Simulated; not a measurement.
# H₂ClO (doublet): HSE06, B2PLYP, RPA-PBE over a scan of the distance Cl1–H2 along a hydrogen transfer, cc-pVDZ, part 2 of 3

Gaussian basis; cc-pVDZ, all electrons in the functionals, frozen cores in the correlation of double hybrids and RPA.

## (11) B2PLYP, 1.189 Å

Input file in.yaml:

```yaml
crystal:
  periodic: [false, false, false]
  atoms:
    - {symbol: Cl, position_ang: [-0.837001, 0.017719, 0.000000]}
    - {symbol: H, position_ang: [0.351999, 0.017719, 0.000000]}
    - {symbol: O, position_ang: [1.708999, 0.017719, 0.000000]}
    - {symbol: H, position_ang: [1.960858, -0.922231, 0.000000]}
basis:
  gaussian: {orbitals: cc-pVDZ}
magnetization: {spin_polarized: true, initial_magnetization: 1}
hamiltonian: {xc: {name: B2PLYP}}
correlation: {electrons: outside_noble_gas}
```

Run with:

```bash
> dft run in.yaml --threads 1 --pin off --events-out ev --progress --plain --max-ram 2393MiB
```

The program printed (excerpt; [...] marks lines left out):

```text
Functional definition: B2PLYP
  name "B2PLYP"
  cite "Grimme, J. Chem. Phys. 124, 034108 (2006) doi:10.1063/1.2148954"
  cite "Becke, Phys. Rev. A 38, 3098 (1988) doi:10.1103/PhysRevA.38.3098"
  cite "Lee, Yang & Parr, Phys. Rev. B 37, 785 (1988) doi:10.1103/PhysRevB.37.785"
[...]
410 factors; integrals over basis functions are off by at most 1.5e-3 eV
[...]
mean field -14590.92567682 eV, -536.2066285385 hartree, gradient 1.1e-6 eV, S^2 0.756218; 5 other end points of the search recorded, 0 dependent functions left out
6 core orbitals not correlated: weight in the atoms' cores, before any rotation towards them, 1.000 or more for the frozen orbitals, at most 0.000 for the correlated occupied ones
reference -14590.92577040 eV, -536.2066319775 hartree; 8, 7 occupied and 28, 29 virtual orbitals, 410 factors
second order -10.12683503 eV of doubles, -0.00000000 eV of singles
Total energy: -14593.66001586 eV, -536.3071136448 hartree
```

Wall time 4.2 s (1 thread of Arm Neoverse V2, shared host).

From the report: ⟨S²⟩ of the determinant 0.756 (pure doublet: 0.75).

## (12) B2PLYP, 1.279 Å

Input file in.yaml:

```yaml
crystal:
  periodic: [false, false, false]
  atoms:
    - {symbol: Cl, position_ang: [-0.838694, 0.017719, 0.000000]}
    - {symbol: H, position_ang: [0.440106, 0.017719, 0.000000]}
    - {symbol: O, position_ang: [1.707306, 0.017719, 0.000000]}
    - {symbol: H, position_ang: [1.959165, -0.922231, 0.000000]}
basis:
  gaussian: {orbitals: cc-pVDZ}
magnetization: {spin_polarized: true, initial_magnetization: 1}
hamiltonian: {xc: {name: B2PLYP}}
correlation: {electrons: outside_noble_gas}
```

Same command.

The program printed (excerpt; [...] marks lines left out):

```text
Functional definition: B2PLYP
  name "B2PLYP"
  cite "Grimme, J. Chem. Phys. 124, 034108 (2006) doi:10.1063/1.2148954"
  cite "Becke, Phys. Rev. A 38, 3098 (1988) doi:10.1103/PhysRevA.38.3098"
  cite "Lee, Yang & Parr, Phys. Rev. B 37, 785 (1988) doi:10.1103/PhysRevB.37.785"
[...]
412 factors; integrals over basis functions are off by at most 1.4e-3 eV
[...]
mean field -14591.15571646 eV, -536.2150823393 hartree, gradient 1.8e-6 eV, S^2 0.760388; 5 other end points of the search recorded, 0 dependent functions left out
6 core orbitals not correlated: weight in the atoms' cores, before any rotation towards them, 1.000 or more for the frozen orbitals, at most 0.000 for the correlated occupied ones
reference -14591.15580976 eV, -536.2150857680 hartree; 8, 7 occupied and 28, 29 virtual orbitals, 412 factors
second order -10.38888830 eV of doubles, -0.00000000 eV of singles
Total energy: -14593.96080960 eV, -536.3181676108 hartree
```

It took 4.3 s on 1 thread of Arm Neoverse V2, shared host.

From the report: ⟨S²⟩ of the determinant 0.760 (pure doublet: 0.75).

## (13) B2PLYP, 1.318 Å

Input file in.yaml:

```yaml
crystal:
  periodic: [false, false, false]
  atoms:
    - {symbol: Cl, position_ang: [-0.839432, 0.017719, 0.000000]}
    - {symbol: H, position_ang: [0.478568, 0.017719, 0.000000]}
    - {symbol: O, position_ang: [1.706568, 0.017719, 0.000000]}
    - {symbol: H, position_ang: [1.958426, -0.922231, 0.000000]}
basis:
  gaussian: {orbitals: cc-pVDZ}
magnetization: {spin_polarized: true, initial_magnetization: 1}
hamiltonian: {xc: {name: B2PLYP}}
correlation: {electrons: outside_noble_gas}
```

The command is unchanged.

The program printed (excerpt; [...] marks lines left out):

```text
Functional definition: B2PLYP
  name "B2PLYP"
  cite "Grimme, J. Chem. Phys. 124, 034108 (2006) doi:10.1063/1.2148954"
  cite "Becke, Phys. Rev. A 38, 3098 (1988) doi:10.1103/PhysRevA.38.3098"
  cite "Lee, Yang & Parr, Phys. Rev. B 37, 785 (1988) doi:10.1103/PhysRevB.37.785"
[...]
414 factors; integrals over basis functions are off by at most 1.4e-3 eV
[...]
mean field -14591.19732018 eV, -536.2166112480 hartree, gradient 2.8e-6 eV, S^2 0.762854; 5 other end points of the search recorded, 0 dependent functions left out
6 core orbitals not correlated: weight in the atoms' cores, before any rotation towards them, 1.000 or more for the frozen orbitals, at most 0.000 for the correlated occupied ones
reference -14591.19741344 eV, -536.2166146749 hartree; 8, 7 occupied and 28, 29 virtual orbitals, 414 factors
second order -10.52042571 eV of doubles, -0.00000000 eV of singles
Total energy: -14594.03792838 eV, -536.3210016737 hartree
```

It took 3.9 s on 1 thread of Arm Neoverse V2, shared host.

From the report: ⟨S²⟩ of the determinant 0.763 (pure doublet: 0.75).

From 1.279 Å: -7.4 kJ/mol.

## (14) B2PLYP, 1.358 Å

Input file in.yaml:

```yaml
crystal:
  periodic: [false, false, false]
  atoms:
    - {symbol: Cl, position_ang: [-0.840187, 0.017719, 0.000000]}
    - {symbol: H, position_ang: [0.517813, 0.017719, 0.000000]}
    - {symbol: O, position_ang: [1.705813, 0.017719, 0.000000]}
    - {symbol: H, position_ang: [1.957672, -0.922231, 0.000000]}
basis:
  gaussian: {orbitals: cc-pVDZ}
magnetization: {spin_polarized: true, initial_magnetization: 1}
hamiltonian: {xc: {name: B2PLYP}}
correlation: {electrons: outside_noble_gas}
```

The command is unchanged.

The program printed (excerpt; [...] marks lines left out):

```text
Functional definition: B2PLYP
  name "B2PLYP"
  cite "Grimme, J. Chem. Phys. 124, 034108 (2006) doi:10.1063/1.2148954"
  cite "Becke, Phys. Rev. A 38, 3098 (1988) doi:10.1103/PhysRevA.38.3098"
  cite "Lee, Yang & Parr, Phys. Rev. B 37, 785 (1988) doi:10.1103/PhysRevB.37.785"
[...]
411 factors; integrals over basis functions are off by at most 1.6e-3 eV
[...]
mean field -14591.22783185 eV, -536.2177325310 hartree, gradient 1.1e-6 eV, S^2 0.765330; 5 other end points of the search recorded, 0 dependent functions left out
6 core orbitals not correlated: weight in the atoms' cores, before any rotation towards them, 1.000 or more for the frozen orbitals, at most 0.000 for the correlated occupied ones
reference -14591.22792512 eV, -536.2177359586 hartree; 8, 7 occupied and 28, 29 virtual orbitals, 411 factors
second order -10.65612431 eV of doubles, -0.00000000 eV of singles
Total energy: -14594.10507868 eV, -536.3234694018 hartree
```

Wall time 4 s (1 thread of Arm Neoverse V2, shared host).

From the report: ⟨S²⟩ of the determinant 0.765 (pure doublet: 0.75).

From 1.279 Å: -13.9 kJ/mol.

## (15) B2PLYP, 1.398 Å

Input file in.yaml:

```yaml
crystal:
  periodic: [false, false, false]
  atoms:
    - {symbol: Cl, position_ang: [-0.840941, 0.017719, 0.000000]}
    - {symbol: H, position_ang: [0.557059, 0.017719, 0.000000]}
    - {symbol: O, position_ang: [1.705059, 0.017719, 0.000000]}
    - {symbol: H, position_ang: [1.956918, -0.922231, 0.000000]}
basis:
  gaussian: {orbitals: cc-pVDZ}
magnetization: {spin_polarized: true, initial_magnetization: 1}
hamiltonian: {xc: {name: B2PLYP}}
correlation: {electrons: outside_noble_gas}
```

Same command.

The program printed (excerpt; [...] marks lines left out):

```text
Functional definition: B2PLYP
  name "B2PLYP"
  cite "Grimme, J. Chem. Phys. 124, 034108 (2006) doi:10.1063/1.2148954"
  cite "Becke, Phys. Rev. A 38, 3098 (1988) doi:10.1103/PhysRevA.38.3098"
  cite "Lee, Yang & Parr, Phys. Rev. B 37, 785 (1988) doi:10.1103/PhysRevB.37.785"
[...]
411 factors; integrals over basis functions are off by at most 1.6e-3 eV
[...]
mean field -14591.26005041 eV, -536.2189165412 hartree, gradient 1.5e-6 eV, S^2 0.767088; 5 other end points of the search recorded, 0 dependent functions left out
6 core orbitals not correlated: weight in the atoms' cores, before any rotation towards them, 1.000 or more for the frozen orbitals, at most 0.000 for the correlated occupied ones
reference -14591.26014378 eV, -536.2189199726 hartree; 8, 7 occupied and 28, 29 virtual orbitals, 411 factors
second order -10.77886743 eV of doubles, -0.00000000 eV of singles
Total energy: -14594.17043799 eV, -536.3258713121 hartree
```

Wall time 3.9 s (1 thread of Arm Neoverse V2, shared host).

From the report: ⟨S²⟩ of the determinant 0.767 (pure doublet: 0.75).

From 1.279 Å: -20.2 kJ/mol.

## (16) B2PLYP, 1.437 Å

Input file in.yaml:

```yaml
crystal:
  periodic: [false, false, false]
  atoms:
    - {symbol: Cl, position_ang: [-0.841676, 0.017719, 0.000000]}
    - {symbol: H, position_ang: [0.595324, 0.017719, 0.000000]}
    - {symbol: O, position_ang: [1.704324, 0.017719, 0.000000]}
    - {symbol: H, position_ang: [1.956183, -0.922231, 0.000000]}
basis:
  gaussian: {orbitals: cc-pVDZ}
magnetization: {spin_polarized: true, initial_magnetization: 1}
hamiltonian: {xc: {name: B2PLYP}}
correlation: {electrons: outside_noble_gas}
```

Same command.

The program printed (excerpt; [...] marks lines left out):

```text
Functional definition: B2PLYP
  name "B2PLYP"
  cite "Grimme, J. Chem. Phys. 124, 034108 (2006) doi:10.1063/1.2148954"
  cite "Becke, Phys. Rev. A 38, 3098 (1988) doi:10.1103/PhysRevA.38.3098"
  cite "Lee, Yang & Parr, Phys. Rev. B 37, 785 (1988) doi:10.1103/PhysRevB.37.785"
[...]
411 factors; integrals over basis functions are off by at most 1.6e-3 eV
[...]
mean field -14591.30139089 eV, -536.2204357757 hartree, gradient 3.9e-6 eV, S^2 0.767435; 9 other end points of the search recorded, 0 dependent functions left out
6 core orbitals not correlated: weight in the atoms' cores, before any rotation towards them, 1.000 or more for the frozen orbitals, at most 0.000 for the correlated occupied ones
reference -14591.30148445 eV, -536.2204392142 hartree; 8, 7 occupied and 28, 29 virtual orbitals, 411 factors
second order -10.86758031 eV of doubles, -0.00000000 eV of singles
Total energy: -14594.23573113 eV, -536.3282707909 hartree
```

It took 4.1 s on 1 thread of Arm Neoverse V2, shared host.

From the report: ⟨S²⟩ of the determinant 0.767 (pure doublet: 0.75).

From 1.279 Å: -26.5 kJ/mol.

## (17) B2PLYP, 1.477 Å

Input file in.yaml:

```yaml
crystal:
  periodic: [false, false, false]
  atoms:
    - {symbol: Cl, position_ang: [-0.842430, 0.017719, 0.000000]}
    - {symbol: H, position_ang: [0.634570, 0.017719, 0.000000]}
    - {symbol: O, position_ang: [1.703570, 0.017719, 0.000000]}
    - {symbol: H, position_ang: [1.955429, -0.922231, 0.000000]}
basis:
  gaussian: {orbitals: cc-pVDZ}
magnetization: {spin_polarized: true, initial_magnetization: 1}
hamiltonian: {xc: {name: B2PLYP}}
correlation: {electrons: outside_noble_gas}
```

Launched as before.

The program printed (excerpt; [...] marks lines left out):

```text
Functional definition: B2PLYP
  name "B2PLYP"
  cite "Grimme, J. Chem. Phys. 124, 034108 (2006) doi:10.1063/1.2148954"
  cite "Becke, Phys. Rev. A 38, 3098 (1988) doi:10.1103/PhysRevA.38.3098"
  cite "Lee, Yang & Parr, Phys. Rev. B 37, 785 (1988) doi:10.1103/PhysRevB.37.785"
[...]
411 factors; integrals over basis functions are off by at most 1.6e-3 eV
[...]
mean field -14591.35506642 eV, -536.2224083153 hartree, gradient 1.9e-6 eV, S^2 0.766148; 9 other end points of the search recorded, 0 dependent functions left out
6 core orbitals not correlated: weight in the atoms' cores, before any rotation towards them, 1.000 or more for the frozen orbitals, at most 0.000 for the correlated occupied ones
reference -14591.35516028 eV, -536.2224117644 hartree; 8, 7 occupied and 28, 29 virtual orbitals, 411 factors
second order -10.90948567 eV of doubles, -0.00000000 eV of singles
Total energy: -14594.30072141 eV, -536.3306591394 hartree
```

Run time: 4.2 s. Hardware: 1 thread of Arm Neoverse V2, shared host.

From the report: ⟨S²⟩ of the determinant 0.766 (pure doublet: 0.75).

From 1.279 Å: -32.8 kJ/mol.

## (18) B2PLYP, 1.516 Å

Input file in.yaml:

```yaml
crystal:
  periodic: [false, false, false]
  atoms:
    - {symbol: Cl, position_ang: [-0.843165, 0.017719, 0.000000]}
    - {symbol: H, position_ang: [0.672835, 0.017719, 0.000000]}
    - {symbol: O, position_ang: [1.702835, 0.017719, 0.000000]}
    - {symbol: H, position_ang: [1.954694, -0.922231, 0.000000]}
basis:
  gaussian: {orbitals: cc-pVDZ}
magnetization: {spin_polarized: true, initial_magnetization: 1}
hamiltonian: {xc: {name: B2PLYP}}
correlation: {electrons: outside_noble_gas}
```

The command is unchanged.

The program printed (excerpt; [...] marks lines left out):

```text
Functional definition: B2PLYP
  name "B2PLYP"
  cite "Grimme, J. Chem. Phys. 124, 034108 (2006) doi:10.1063/1.2148954"
  cite "Becke, Phys. Rev. A 38, 3098 (1988) doi:10.1103/PhysRevA.38.3098"
  cite "Lee, Yang & Parr, Phys. Rev. B 37, 785 (1988) doi:10.1103/PhysRevB.37.785"
[...]
410 factors; integrals over basis functions are off by at most 1.5e-3 eV
[...]
mean field -14591.41081833 eV, -536.2244571600 hartree, gradient 2.2e-6 eV, S^2 0.763739; 9 other end points of the search recorded, 0 dependent functions left out
6 core orbitals not correlated: weight in the atoms' cores, before any rotation towards them, 1.000 or more for the frozen orbitals, at most 0.000 for the correlated occupied ones
reference -14591.41091253 eV, -536.2244606218 hartree; 8, 7 occupied and 28, 29 virtual orbitals, 410 factors
second order -10.89562129 eV of doubles, -0.00000000 eV of singles
Total energy: -14594.35273027 eV, -536.3325704300 hartree
```

Wall time 4.5 s (1 thread of Arm Neoverse V2, shared host).

From the report: ⟨S²⟩ of the determinant 0.764 (pure doublet: 0.75).

From 1.279 Å: -37.8 kJ/mol.

## (19) B2PLYP, 1.556 Å

Input file in.yaml:

```yaml
crystal:
  periodic: [false, false, false]
  atoms:
    - {symbol: Cl, position_ang: [-0.843919, 0.017719, 0.000000]}
    - {symbol: H, position_ang: [0.712081, 0.017719, 0.000000]}
    - {symbol: O, position_ang: [1.702081, 0.017719, 0.000000]}
    - {symbol: H, position_ang: [1.953940, -0.922231, 0.000000]}
basis:
  gaussian: {orbitals: cc-pVDZ}
magnetization: {spin_polarized: true, initial_magnetization: 1}
hamiltonian: {xc: {name: B2PLYP}}
correlation: {electrons: outside_noble_gas}
```

Launched as before.

The program printed (excerpt; [...] marks lines left out):

```text
Functional definition: B2PLYP
  name "B2PLYP"
  cite "Grimme, J. Chem. Phys. 124, 034108 (2006) doi:10.1063/1.2148954"
  cite "Becke, Phys. Rev. A 38, 3098 (1988) doi:10.1103/PhysRevA.38.3098"
  cite "Lee, Yang & Parr, Phys. Rev. B 37, 785 (1988) doi:10.1103/PhysRevB.37.785"
[...]
410 factors; integrals over basis functions are off by at most 1.4e-3 eV
[...]
mean field -14591.45486142 eV, -536.2260757137 hartree, gradient 1.4e-6 eV, S^2 0.760927; 6 other end points of the search recorded, 0 dependent functions left out
6 core orbitals not correlated: weight in the atoms' cores, before any rotation towards them, 1.000 or more for the frozen orbitals, at most 0.000 for the correlated occupied ones
reference -14591.45495599 eV, -536.2260791891 hartree; 8, 7 occupied and 28, 29 virtual orbitals, 410 factors
second order -10.83199429 eV of doubles, -0.00000000 eV of singles
Total energy: -14594.37959444 eV, -536.3335576701 hartree
```

It took 3.9 s on 1 thread of Arm Neoverse V2, shared host.

From the report: ⟨S²⟩ of the determinant 0.761 (pure doublet: 0.75).

From 1.279 Å: -40.4 kJ/mol.

[end of part 2 of 3]
